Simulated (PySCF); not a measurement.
# CH3CH2CF(CH3)2: NMR shifts

Wanted: the NMR shifts of CH3CH2CF(CH3)2 (`CCC(C)(C)F`), by calculation.

The runs use PySCF 2.14.0, with density-fitted response routines of our own; the level of theory stands in each step. All values are computed, except where a source is named. Atoms are numbered from 0 throughout.

## Step 1: The starting structure

17 atoms, charge 0, multiplicity 1; geometry from: GFN2-xTB.

Bonds of the start (Å): C0–C1 1.53, C1–C2 1.53, C2–C3 1.52, C2–C4 1.53, C2–F5 1.40, C0–H6 1.09, C0–H7 1.09, C0–H8 1.09, C1–H9 1.09, C1–H10 1.09, C3–H11 1.09, C3–H12 1.09, C3–H13 1.09, C4–H14 1.09, C4–H15 1.09, C4–H16 1.09.

## Step 2: Shielding tensors: PBE0/pcSseg-1

The job: settings as JSON, then the geometry in Å.

```
{"job": {"kind": "nmr", "xc": "PBE0", "basis": "pcSseg-1"}, "charge": 0, "multiplicity": 1}
C      1.919878    -0.737522     0.107101
C      0.833391     0.180150     0.657778
C     -0.362130     0.359045    -0.286071
C     -1.009844    -0.959427    -0.694297
C     -1.388907     1.315080     0.315296
F      0.118438     0.961516    -1.454641
H      1.578619    -1.768384     0.058979
H      2.796719    -0.699705     0.749275
H      2.210030    -0.415512    -0.890177
H      1.263239     1.168555     0.835033
H      0.463606    -0.203459     1.610028
H     -0.320123    -1.548583    -1.291711
H     -1.897137    -0.765393    -1.292218
H     -1.292861    -1.524604     0.188829
H     -1.827006     0.877954     1.207862
H     -0.915510     2.258761     0.575829
H     -2.177401     1.513557    -0.406805
```

With the program's defaults for keys left out, this is: GIAO PBE0/pcSseg-1 NMR shielding, non-relativistic, gas phase.

What will the session give for the following? 13C shifts against TMS (PBE0/pcSseg-1, means over atoms taken as alike); 1H shifts against TMS (PBE0/pcSseg-1, means over atoms taken as alike); 19F shifts against CFCl3 (PBE0/pcSseg-1). Wanted: 13C shifts against TMS; 1H shifts against TMS; 19F shifts against CFCl3.

The runs gave:

| quantity | value |
| --- | --- |
| 13C shifts against TMS (PBE0/pcSseg-1, means over atoms taken as alike) | 95.5, 38.0, 28.7, 9.8 ppm |
| 1H shifts against TMS (PBE0/pcSseg-1, means over atoms taken as alike) | 1.51, 1.33, 1.13 ppm |
| 19F shifts against CFCl3 (PBE0/pcSseg-1) | -187.7 ppm |
| measured, and computed on the same scale | F5 δ -139.2, -187.7 ppm |

**Reading.** The most deshielded carbon is C2 (fully substituted sp3 carbon bonded to F), at 95.5 ppm: pulled downfield by the heteroatom. At PBE0/pcSseg-1: Shielding is most anisotropic at C2 (span 82 ppm, paramagnetic term -151 ppm). The one measured 19F shift is missed by -48.5 ppm (computed less measured, unscaled). Vibration, temperature and solvent are missing from the calculation, and it holds one conformer, so part of the miss against the measured shifts is not the functional's.

**Sources of the measured values.**

From G. Saielli, R. Bini, A. Bagno, Computational 19F NMR. 2. Organic compounds, RSC Adv. 2014, ESI (exp. from Berger-Braun-Kalinowski 1994 and Everett 1995): 19F shift of F5 against CFCl3 (phase not stated) -139.2 ppm.

Timing: the PBE0/pcSseg-1 NMR shielding run behind this (17 atoms in its input) took 17 s (wall time) on one thread (processor not recorded).
